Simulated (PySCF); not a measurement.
# CCl2: electronic structure in real space, part 3 of 4

Aim: take CCl2 and localise its valence orbitals, analyse its density (charges, bond critical points, surface potential), see where an electron leaves and enters, compute its lowest excited states and pull one bond apart with RHF, UHF and CASSCF.

PySCF 2.14.0; Gaussian basis, gas phase.

## Step 8: Excited states (wB97X/def2-svpd)

input.py reads:

```python
import numpy as np
from pyscf import gto, scf, dft, tdscf
from pyscf.scf import atom_ks, atom_hf
from scipy.linalg import block_diag

def solve(mol, dm0=None, hcore=None):
    mf = (dft.UKS if mol.spin else dft.RKS)(mol, xc='wb97x')
    mf.grids.level = 3
    mf = mf.density_fit(auxbasis='def2-universal-jkfit')
    mf.conv_tol, mf.max_cycle = 1e-8, 80
    if hcore is not None:
        mf.get_hcore = lambda *args: hcore
    mf.kernel(dm0)
    if not mf.converged:
        mf = mf.newton().run(mf.mo_coeff, mf.mo_occ, max_cycle=30)
    assert mf.converged, 'SCF not converged'
    return mf

mol = gto.M(atom='''
Cl     1.39378     0.13861     0.00000
C     -0.00010    -0.78551     0.00000
Cl    -1.39375     0.13863     0.00000
''', basis='def2-svpd', charge=0, spin=0, verbose=4)
mf = solve(mol)
td = mf.TDA()
td.nstates, td.singlet, td.conv_tol = 5, True, 1e-5
td.kernel()
td.analyze()
x, y = np.array([p[0] for p in td.xy]), np.array([p[1] + 0 * p[0] for p in td.xy])
f, mu = td.oscillator_strength(), td.transition_dipole()
nto = [td.get_nto(state=i + 1, verbose=4) for i in range(len(td.e))]
# spherically averaged free atoms, for the promolecule
atm = atom_ks.get_atm_nrks(mol, xc='wb97x')
pro = block_diag(*[(atm[a[0]][2] * atm[a[0]][3]) @ atm[a[0]][2].T for a in mol._atom])
np.savez('result.npz', e=td.e, f=f, ok=td.converged, w=[n[0] for n in nto], nto=[n[1] for n in nto], x=x, y=y, c=mf.mo_coeff, occ=mf.mo_occ, eps=mf.mo_energy, pro=pro, mu=mu)
```

Command:

```console
$ OMP_NUM_THREADS=1 python input.py
```

What it wrote:

```text
[ENV] PYSCF_TMPDIR <dir>
[ENV] PYSCF_MAX_MEMORY 1650
[INPUT] verbose = 4
[INPUT] num. atoms = 3
[INPUT] num. electrons = 40
[INPUT] charge = 0
[INPUT] spin (= nelec alpha-beta = 2S) = 0
[INPUT] symmetry False subgroup None
[INPUT] Mole.unit = angstrom
[INPUT] Symbol           X                Y                Z      unit          X                Y                Z       unit  Magmom
[INPUT]  1 Cl     1.393780000000   0.138610000000   0.000000000000 AA    2.633862477896   0.261934938126   0.000000000000 Bohr   0.0
[INPUT]  2 C     -0.000100000000  -0.785510000000   0.000000000000 AA   -0.000188972612  -1.484398768107   0.000000000000 Bohr   0.0
[INPUT]  3 Cl    -1.393750000000   0.138630000000   0.000000000000 AA   -2.633805786113   0.261972732648   0.000000000000 Bohr   0.0

nuclear repulsion = 119.415971730037
number of shells = 30
number of NR pGTOs = 120
number of NR cGTOs = 74
basis = def2-svpd
ecp = {}

******** <class 'pyscf.df.df_jk.DFRKS'> ********
method = DFRKS
initial guess = minao
damping factor = 0
level_shift factor = 0
DIIS = <class 'pyscf.scf.diis.CDIIS'>
diis_start_cycle = 1
diis_space = 8
diis_damp = 0
SCF conv_tol = 1e-08
SCF conv_tol_grad = None
SCF max_cycles = 80
direct_scf = False
XC library pyscf.dft.libxc version 7.0.0
    S. Lehtola, C. Steigemann, M. J.T. Oliveira, and M. A.L. Marques.,  SoftwareX 7, 1–5 (2018)
XC functionals = wb97x
    J.-D. Chai and M. Head-Gordon.,  J. Chem. Phys. 128, 084106 (2008)
radial grids:
    Treutler-Ahlrichs [JCP 102, 346 (1995); DOI:10.1063/1.469408] (M4) radial grids

becke partition: Becke, JCP 88, 2547 (1988); DOI:10.1063/1.454033
pruning grids: <function nwchem_prune at 0x77399d653740>
grids dens level: 3
symmetrized grids: False
atomic radii adjust function: <function treutler_atomic_radii_adjust at 0x77399d653ce0>
small_rho_cutoff = 0
Set gradient conv threshold to 0.0001
Initial guess from minao.
tot grids = 51880
******** <class 'pyscf.df.df.DF'> ********
auxbasis = def2-universal-jkfit
******** <class 'pyscf.df.df.DF'> ********
auxbasis = auxmol.basis = def2-universal-jkfit
init E= -958.390094345625
  HOMO = -0.23437383215525  LUMO = -0.0926836759329674  gap/eV = 3.85559
cycle= 1 E= -957.999105034718  delta_E= 0.391  |g|= 0.467  |ddm|= 1.97
  HOMO = -0.415524257055371  LUMO = -0.127926428124221  gap/eV = 7.82594
cycle= 2 E= -957.997120646474  delta_E= 0.00198  |g|= 0.522  |ddm|= 0.867
  HOMO = -0.354481807594931  LUMO = -0.0423498095047825  gap/eV = 8.49354
cycle= 3 E= -958.0666040315  delta_E= -0.0695  |g|= 0.03  |ddm|= 0.474
  HOMO = -0.354621786986858  LUMO = -0.0366848730155063  gap/eV = 8.65150
cycle= 4 E= -958.067184610889  delta_E= -0.000581  |g|= 0.0138  |ddm|= 0.0867
  HOMO = -0.355564342878932  LUMO = -0.037039712293689  gap/eV = 8.66750
cycle= 5 E= -958.067330903841  delta_E= -0.000146  |g|= 0.00438  |ddm|= 0.047
  HOMO = -0.355346436409673  LUMO = -0.0368790196336004  gap/eV = 8.66594
cycle= 6 E= -958.067363481913  delta_E= -3.26e-05  |g|= 0.000998  |ddm|= 0.0343
  HOMO = -0.355406295184746  LUMO = -0.0368961249164395  gap/eV = 8.66710
cycle= 7 E= -958.067365266626  delta_E= -1.78e-06  |g|= 0.00027  |ddm|= 0.00838
  HOMO = -0.355430992972618  LUMO = -0.0369004031574316  gap/eV = 8.66766
cycle= 8 E= -958.067365327641  delta_E= -6.1e-08  |g|= 6.45e-05  |ddm|= 0.00101
  HOMO = -0.355422388581721  LUMO = -0.0368893068961911  gap/eV = 8.66773
cycle= 9 E= -958.067365332207  delta_E= -4.57e-09  |g|= 1.49e-05  |ddm|= 0.00026
  HOMO = -0.3554254860598  LUMO = -0.0368925857318771  gap/eV = 8.66772
Extra cycle  E= -958.067365332354  delta_E= -1.47e-10  |g|= 7.98e-06  |ddm|= 4.92e-05
converged SCF energy = -958.067365332354

******** <class 'pyscf.tdscf.rks.TDA'> for <class 'pyscf.df.df_jk.DFRKS'> ********
nstates = 5 singlet
deg_eia_thresh = 1.000e-03
wfnsym = None
conv_tol = 1e-05
eigh lindep = 1e-12
eigh level_shift = 0
eigh max_cycle = 100

Excitation energies (eV)
[2.38071115 4.90891744 5.98395976 6.33268364 7.32517583]

** Singlet excitation energies and oscillator strengths **
Excited State   1:      2.38071 eV    520.79 nm  f=0.0053
      20 -> 21        0.70338
Excited State   2:      4.90892 eV    252.57 nm  f=0.0000
      19 -> 21        0.70535
Excited State   3:      5.98396 eV    207.19 nm  f=0.0126
      17 -> 21       -0.11951
      20 -> 22        0.65078
      20 -> 24       -0.14931
      20 -> 29       -0.14564
Excited State   4:      6.33268 eV    195.78 nm  f=0.1039
      18 -> 21        0.65630
      20 -> 23       -0.14331
      20 -> 30        0.13780
Excited State   5:      7.32518 eV    169.26 nm  f=0.0038
      16 -> 21        0.70295

** Transition electric dipole moments (AU) **
state          X           Y           Z        Dip. S.      Osc.
  1        -0.0000      0.0000     -0.3019      0.0911      0.0053
  2         0.0000     -0.0000     -0.0000      0.0000      0.0000
  3         0.0003     -0.2930      0.0000      0.0858      0.0126
  4        -0.8185     -0.0004     -0.0000      0.6699      0.1039
  5         0.0000      0.0000     -0.1453      0.0211      0.0038

** Transition velocity dipole moments (imaginary part, AU) **
state          X           Y           Z        Dip. S.      Osc.
  1         0.0000     -0.0000      0.0745      0.0056      0.0423
  2         0.0000     -0.0000      0.0000      0.0000      0.0000
  3        -0.0000     -0.1026      0.0000      0.0105      0.0319
  4        -0.0273     -0.0001      0.0000      0.0007      0.0021
  5         0.0000     -0.0000      0.0046      0.0000      0.0001

** Transition magnetic dipole moments (imaginary part, AU) **
state          X           Y           Z
  1        -1.3164      0.0001      0.0000
  2        -0.0001     -0.5761     -0.0000
  3         0.0000      0.0000      0.0004
  4        -0.0000     -0.0000     -0.0004
  5        -0.1069     -0.0003     -0.0000
State 1: 2.38071 eV  NTO largest component 0.997199810644513
    occ-NTO: 0.998208 (MO #20)
    vir-NTO: 0.997861 (MO #21)
State 2: 4.90892 eV  NTO largest component 0.9969847561620782
    occ-NTO: 0.999851 (MO #19)
    vir-NTO: 0.999164 (MO #21)
State 3: 5.98396 eV  NTO largest component 0.9644882484023316
    occ-NTO: 0.999201 (MO #20)
    vir-NTO: 0.937626 (MO #22)
State 4: 6.33268 eV  NTO largest component 0.8641085311527422
    occ-NTO: 1.000000 (MO #18)
    vir-NTO: 0.998471 (MO #21)
State 5: 7.32518 eV  NTO largest component 0.9937546922191486
    occ-NTO: 0.998648 (MO #16)
    vir-NTO: 0.998619 (MO #21)
Spherically averaged atomic KS for {'C', 'Cl'}

******** <class 'pyscf.scf.atom_ks.AtomSphAverageRKS'> ********
method = AtomSphAverageRKS
initial guess = vsap
damping factor = 0
level_shift factor = 0
diis_start_cycle = 1
diis_space = 12
SCF conv_tol = 1e-09
SCF conv_tol_grad = None
SCF max_cycles = 50
direct_scf = True
direct_scf_tol = 1e-13
XC library pyscf.dft.libxc version 7.0.0
    S. Lehtola, C. Steigemann, M. J.T. Oliveira, and M. A.L. Marques.,  SoftwareX 7, 1–5 (2018)
XC functionals = wb97x
    J.-D. Chai and M. Head-Gordon.,  J. Chem. Phys. 128, 084106 (2008)
radial grids:
    Treutler-Ahlrichs [JCP 102, 346 (1995); DOI:10.1063/1.469408] (M4) radial grids

becke partition: Becke, JCP 88, 2547 (1988); DOI:10.1063/1.454033
pruning grids: <function nwchem_prune at 0x77399d653740>
grids dens level: 3
symmetrized grids: False
atomic radii adjust function: <function treutler_atomic_radii_adjust at 0x77399d653ce0>
User specified grid scheme (100, 434)
small_rho_cutoff = 0
Set gradient conv threshold to 3.16228e-05
tot grids = 23744
init E= -340.446885918923
cycle= 1 E= -340.449726942841  delta_E= -0.00284  |g|=    0  |ddm|= 0.141
cycle= 2 E= -340.449979601365  delta_E= -0.000253  |g|=    0  |ddm|= 0.0726
cycle= 3 E= -340.450021103386  delta_E= -4.15e-05  |g|=    0  |ddm|= 0.0238
cycle= 4 E= -340.450028446304  delta_E= -7.34e-06  |g|=    0  |ddm|= 0.0118
cycle= 5 E= -340.450029778527  delta_E= -1.33e-06  |g|=    0  |ddm|= 0.00462
cycle= 6 E= -340.450030022024  delta_E= -2.43e-07  |g|=    0  |ddm|= 0.00208
cycle= 7 E= -340.45003006665  delta_E= -4.46e-08  |g|=    0  |ddm|= 0.000867
cycle= 8 E= -340.450030074834  delta_E= -8.18e-09  |g|=    0  |ddm|= 0.000377
cycle= 9 E= -340.450030076335  delta_E= -1.5e-09  |g|=    0  |ddm|= 0.00016
cycle= 10 E= -340.450030076658  delta_E= -3.23e-10  |g|=    0  |ddm|= 3.8e-05
Extra cycle  E= -340.45003007667  delta_E= -1.22e-11  |g|=    0  |ddm|= 1.47e-05
Atomic HF for atom  Cl  converged. SCF energy = -340.45003007667

******** <class 'pyscf.scf.atom_ks.AtomSphAverageRKS'> ********
method = AtomSphAverageRKS
initial guess = vsap
damping factor = 0
level_shift factor = 0
diis_start_cycle = 1
diis_space = 12
SCF conv_tol = 1e-09
SCF conv_tol_grad = None
SCF max_cycles = 50
direct_scf = True
direct_scf_tol = 1e-13
XC library pyscf.dft.libxc version 7.0.0
    S. Lehtola, C. Steigemann, M. J.T. Oliveira, and M. A.L. Marques.,  SoftwareX 7, 1–5 (2018)
XC functionals = wb97x
    J.-D. Chai and M. Head-Gordon.,  J. Chem. Phys. 128, 084106 (2008)
radial grids:
    Treutler-Ahlrichs [JCP 102, 346 (1995); DOI:10.1063/1.469408] (M4) radial grids

becke partition: Becke, JCP 88, 2547 (1988); DOI:10.1063/1.454033
pruning grids: <function nwchem_prune at 0x77399d653740>
grids dens level: 3
symmetrized grids: False
atomic radii adjust function: <function treutler_atomic_radii_adjust at 0x77399d653ce0>
User specified grid scheme (100, 434)
small_rho_cutoff = 0
Set gradient conv threshold to 3.16228e-05
tot grids = 24752
init E= 81.8875287373897
cycle= 1 E= 81.8682430866839  delta_E= -0.0193  |g|=    0  |ddm|= 0.408
cycle= 2 E= 81.8660126011868  delta_E= -0.00223  |g|=    0  |ddm|= 0.174
cycle= 3 E= 81.8657553950742  delta_E= -0.000257  |g|=    0  |ddm|= 0.0483
cycle= 4 E= 81.8657237620455  delta_E= -3.16e-05  |g|=    0  |ddm|= 0.0202
cycle= 5 E= 81.8657198354681  delta_E= -3.93e-06  |g|=    0  |ddm|= 0.00617
cycle= 6 E= 81.8657193414538  delta_E= -4.94e-07  |g|=    0  |ddm|= 0.00243
cycle= 7 E= 81.8657192790639  delta_E= -6.24e-08  |g|=    0  |ddm|= 0.000799
cycle= 8 E= 81.8657192711615  delta_E= -7.9e-09  |g|=    0  |ddm|= 0.000301
cycle= 9 E= 81.8657192701595  delta_E= -1e-09  |g|=    0  |ddm|= 0.000103
cycle= 10 E= 81.8657192700253  delta_E= -1.34e-10  |g|=    0  |ddm|= 2e-05
Extra cycle  E= 81.8657192700154  delta_E= -9.95e-12  |g|=    0  |ddm|= 1.07e-05
Atomic HF for atom  C  converged. SCF energy = 81.8657192700154
```

Run time: 48 s. Hardware: 1 thread of Intel Xeon Platinum 8488C (Sapphire Rapids), shared host; peak memory 0.36 GiB.

## Step 9: What the saved matrices give

TDA singlet states:

```tsv
state	energy (eV)	f	leading pair's weight
S1	2.38	0.005	1.00
S2	4.91	0.000	1.00
S3	5.98	0.013	0.96
S4	6.33	0.104	0.86
S5	7.33	0.004	0.99
```

Natural transition orbitals.

By state:
- S₁: 2.38 eV (521 nm), f = 0.005, σ or n → π*; the leading pair carries 100 %; hole on C2 (57 %) and Cl1 and Cl3 (22 % each), electron on C2 (59 %) and Cl1 and Cl3 (21 % each); their centroids lie 0.2 Å apart.
- S₂: 4.91 eV (253 nm), f = 0.000 (dark), n → π*; the leading pair carries 100 %; hole on Cl1 and Cl3 (48 % each), electron on C2 (58 %) and Cl1 and Cl3 (21 % each); their centroids lie 0.5 Å apart.
- S₃: 5.98 eV (207 nm), f = 0.013, σ or n → spatially extended orbital; the leading pair carries 96 %; hole on C2 (58 %) and Cl1 and Cl3 (21 % each), electron on Cl1 and Cl3 (34 % each) and C2 (32 %); their centroids lie 0.6 Å apart.

S₄ at 6.33 eV (f = 0.104).

(Part 3 of 4 ends here.)
